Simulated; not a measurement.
With the unnamed program at the r²SCAN+D4 level (PAW), Re in the hcp (Mg type) structure (P6_3/mmc) relaxes to a = 2.754 Å, c = 4.454 Å. Re has 12 nearest neighbours from 2.74 Å (anticuboctahedral).

Electronic character: metallic (no gap).

The bulk modulus is 394 GPa. The relaxed-ion elastic constants in GPa are C11 = 647, C12 = 298, C13 = 238, C33 = 706, C44 = 167. The elastic constants imply a Debye temperature near 399 K.

Measured, for comparison: V (Å³/atom) 14.62 [static lattice; 0 K; as given in K. Lejaeghere, V. Van Speybroeck, G. Van Oost et al., Critical reviews in solid state and materials sciences (2013), arXiv:1204.2733] against 14.63; B₀ (GPa) 369 [static lattice; 0 K; as given in Vázquez-Parga, Fernández-Martínez, Viñes, J. Chem. Theory Comput. (2023), doi:10.1021/acs.jctc.3c00612] against 394; C11 (GPa) 616 [temperature not stated; as given in Michael J. Mehl, Dimitrios A. Papaconstantopoulos, Physical review. B, Condensed matter (1996), arXiv:mtrl-th/9602003] against 647. The calculation is for a static lattice.

The cell was relaxed with r²SCAN+D4 under the symmetry of its start. No spin polarisation was allowed. The pairwise dispersion correction was not fitted to metals. As this level gives no gap, shear constants depend on the k-mesh and smearing (Fermi–Dirac, 0.1 eV here). Axis ratios of metals converge slowly with the k-mesh, so a and c are less sure than the volume. Scalar-relativistic: spin–orbit coupling is off unless named, which matters more the heavier the elements.

Potentials: the later of the program's two PAW sets.
